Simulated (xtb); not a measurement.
xtb input (GFN2-xTB):

```bash
xtb mol.xyz --gfn 2 --ohess tight --chrg 1 --uhf 0
```
mol.xyz:
```
13

O     -0.02053765    -0.77239944     0.07247095
C      0.02357101     0.66495784     0.08691789
C      1.30001915    -1.27444571     0.03448130
C     -1.45202275     1.10923642     0.06275400
H      0.54707684     1.02703295     0.90252876
H      0.52496149     1.05930841    -0.81617938
H      1.25879754    -2.33669309     0.03430580
H      1.89824246    -0.96796690    -0.81749452
H      1.91321207    -0.97873775     0.92928876
H     -1.95655029     0.69521080    -0.87491581
H     -1.98508271     0.76343914     0.94209955
H     -1.50124032     2.20781625     0.06047632
H     -0.62720223    -1.17317838    -0.60245598
```

Output:

```
           -------------------------------------------------
          |                Calculation Setup                |
           -------------------------------------------------

           -------------------------------------------------
          |                 G F N 2 - x T B                 |
           -------------------------------------------------

        Reference                      10.1021/acs.jctc.8b01176
      * Hamiltonian:
        H0-scaling (s, p, d)           1.850000    2.230000    2.230000
        zeta-weighting                 0.500000
      * Dispersion:
        s8                             2.700000
        a1                             0.520000
        a2                             5.000000
        s9                             5.000000
      * Repulsion:
        kExp                           1.500000    1.000000
        rExp                           1.000000
      * Coulomb:
        alpha                          2.000000
        third order                    shell-resolved
        anisotropic                    true
        a3                             3.000000
        a5                             4.000000
        cn-shift                       1.200000
        cn-exp                         4.000000
        max-rad                        5.000000

          ...................................................
          :                      SETUP                      :
          :.................................................:
          :  # basis functions                  25          :
          :  # atomic orbitals                  25          :
          :  # shells                           17          :
          :  # electrons                        26          :
          :  max. iterations                   250          :
          :  Hamiltonian                  GFN2-xTB          :
          :  restarted?                      false          :
          :  GBSA solvation                  false          :
          :  PC potential                    false          :
          :  electronic temp.          300.0000000     K    :
          :  accuracy                    1.0000000          :
          :  -> integral cutoff          0.2500000E+02      :
          :  -> integral neglect         0.1000000E-07      :
          :  -> SCF convergence          0.1000000E-05 Eh   :
          :  -> wf. convergence          0.1000000E-03 e    :
          :  Broyden damping             0.4000000          :
          :  net charge                          1          :
          :  unpaired electrons                  0          :
          ...................................................

 iter      E             dE          RMSdq      gap      omega  full diag
   1    -14.7399660 -0.147400E+02  0.378E+00   10.61       0.0  T
   2    -14.7629629 -0.229968E-01  0.257E+00   10.01       1.0  T
   3    -14.7643952 -0.143235E-02  0.782E-01    9.53       1.0  T
   4    -14.7649433 -0.548066E-03  0.170E-01    9.34       1.0  T
   5    -14.7650105 -0.672096E-04  0.734E-02    9.44       1.0  T
   6    -14.7650120 -0.147430E-05  0.115E-02    9.46       2.4  T
[...]

 * 4 distinct bonds (by element types)

   Z      Z             #   av. dist./Å        max./Å        min./Å
   1 H    6 C           8     1.0894461     1.0935923     1.0863931
   6 C    6 C           1     1.5105924     1.5105924     1.5105924
   1 H    8 O           1     0.9814236     0.9814236     0.9814236
   6 C    8 O           2     1.4604289     1.4736053     1.4472524

           -------------------------------------------------
          |               Frequency Printout                |
           -------------------------------------------------
 projected vibrational frequencies (cm⁻¹)
eigval :       -0.00    -0.00    -0.00    -0.00     0.00     0.00
eigval :       93.57   197.14   238.12   260.72   410.14   796.36
eigval :      818.74   845.96   980.47  1003.96  1035.06  1084.16
eigval :     1139.84  1157.24  1213.49  1239.00  1299.26  1393.50
eigval :     1408.25  1421.11  1431.27  1444.24  1462.82  1468.89
eigval :     2981.07  3013.91  3025.75  3045.76  3051.04  3054.54
eigval :     3063.93  3073.43  3223.56
 reduced masses (amu)
   1:  7.74   2:  9.51   3: 10.68   4:  9.94   5: 10.89   6:  9.56   7:  8.13   8:  1.84
   9:  3.67  10:  8.31  11:  9.74  12:  6.76  13:  4.65  14:  2.91  15: 12.59  16:  5.17
  17:  4.16  18:  5.60  19:  6.65  20:  5.55  21:  3.27  22:  3.19  23:  3.47  24:  2.33
  25:  2.83  26:  1.56  27:  1.68  28:  1.93  29:  1.57  30:  1.59  31:  1.76  32:  1.75
  33:  1.65  34:  1.73  35:  1.67  36:  1.91  37:  1.89  38:  1.60  39:  1.87
 IR intensities (km·mol⁻¹)
   1:  9.02   2: 10.47   3:  9.67   4:  8.28   5: 14.93   6:  3.32   7:  4.05   8:  0.29
   9:  2.99  10:  1.43  11:  0.46  12:116.26  13: 44.52  14: 16.54  15: 43.29  16: 69.22
  17: 24.57  18:  1.27  19:  4.40  20: 22.93  21: 17.01  22: 74.62  23:  9.77  24:  7.94
  25: 35.17  26: 27.64  27: 22.85  28: 18.05  29: 11.48  30: 21.45  31:  5.06  32:  0.77
Molecule has no symmetry elements
It seems to be the C1 point group
  33:  0.99  34:  6.03  35:  3.42  36:  3.13  37:  1.93  38:  1.72  39: 90.07
 Raman intensities (Ä⁴*amu⁻¹)
   1:  0.00   2:  0.00   3:  0.00   4:  0.00   5:  0.00   6:  0.00   7:  0.00   8:  0.00
   9:  0.00  10:  0.00  11:  0.00  12:  0.00  13:  0.00  14:  0.00  15:  0.00  16:  0.00
  17:  0.00  18:  0.00  19:  0.00  20:  0.00  21:  0.00  22:  0.00  23:  0.00  24:  0.00
  25:  0.00  26:  0.00  27:  0.00  28:  0.00  29:  0.00  30:  0.00  31:  0.00  32:  0.00
  33:  0.00  34:  0.00  35:  0.00  36:  0.00  37:  0.00  38:  0.00  39:  0.00
 output can be read by thermo (or use thermo option).
 writing <g98.out> molden fake output.
 recommended (thermochemical) frequency scaling factor: 1.0
           -------------------------------------------------
          |             Thermodynamic Functions             |
           -------------------------------------------------

c1  symmetry found (for desy threshold:  0.10E+00) used in thermo

          ...................................................
          :                      SETUP                      :
          :.................................................:
          :  # frequencies                          33      :
          :  # imaginary freq.                       0      :
          :  linear?                             false      :
          :  only rotor calc.                    false      :
          :  symmetry                               c1      :
          :  rotational number                       1      :
          :  scaling factor                  1.0000000      :
          :  rotor cutoff                   50.0000000 cm⁻¹ :
          :  imag. cutoff                  -20.0000000 cm⁻¹ :
          :.................................................:

    mode    ω/cm⁻¹     T·S(HO)/kcal·mol⁻¹    T·S(FR)/kcal·mol⁻¹   T·S(vib)
   ------------------------------------------------------------------------
       1     93.57    -1.06857 ( 92.46%)    -0.87034 (  7.54%)    -1.05363
       2    197.14    -0.64388 ( 99.59%)    -0.64987 (  0.41%)    -0.64391
       3    238.12    -0.54170 ( 99.81%)    -0.59397 (  0.19%)    -0.54180
       4    260.72    -0.49401 ( 99.86%)    -0.56712 (  0.14%)    -0.49411
   ------------------------------------------------------------------------

   temp. (K)  partition function   enthalpy   heat capacity  entropy
                                   cal/mol     cal/K/mol   cal/K/mol   J/K/mol
 298.15  VIB   11.9                 1925.647     13.629     11.326
         ROT  0.450E+05              888.752      2.981     24.275
         INT  0.535E+06             2814.399     16.610     35.601
         TR   0.462E+27             1481.254      4.968     38.232
         TOT                        4295.6533    21.5782    73.8333   308.9184

       T/K    H(0)-H(T)+PV         H(T)/Eh          T*S/Eh         G(T)/Eh
   ------------------------------------------------------------------------
    298.15    0.684556E-02    0.123889E+00    0.350806E-01    0.888088E-01
   ------------------------------------------------------------------------

         :::::::::::::::::::::::::::::::::::::::::::::::::::::
         ::                  THERMODYNAMIC                  ::
         :::::::::::::::::::::::::::::::::::::::::::::::::::::
         :: total free energy         -14.514498738862 Eh   ::
         ::.................................................::
         :: total energy              -14.603307568027 Eh   ::
         :: zero point energy           0.117043840110 Eh   ::
         :: G(RRHO) w/o ZPVE           -0.028235010945 Eh   ::
         :: G(RRHO) contrib.            0.088808829165 Eh   ::
         :::::::::::::::::::::::::::::::::::::::::::::::::::::

optimized geometry written to: xtbopt.xyz

           -------------------------------------------------
          | TOTAL ENERGY              -14.603307568027 Eh   |
          | TOTAL ENTHALPY            -14.479418168705 Eh   |
          | TOTAL FREE ENERGY         -14.514498738862 Eh   |
          | GRADIENT NORM               0.000308037562 Eh/α |
          | HOMO-LUMO GAP               9.015046463882 eV   |
Note: The following floating-point exceptions are signalling: IEEE_UNDERFLOW_FLAG IEEE_DENORMAL
normal termination of xtb
           -------------------------------------------------

------------------------------------------------------------------------
------------------------------------------------------------------------
 total:
 SCF:
 ANC optimizer:
 analytical hessian:
```

It need not be the lowest isomer of its formula.
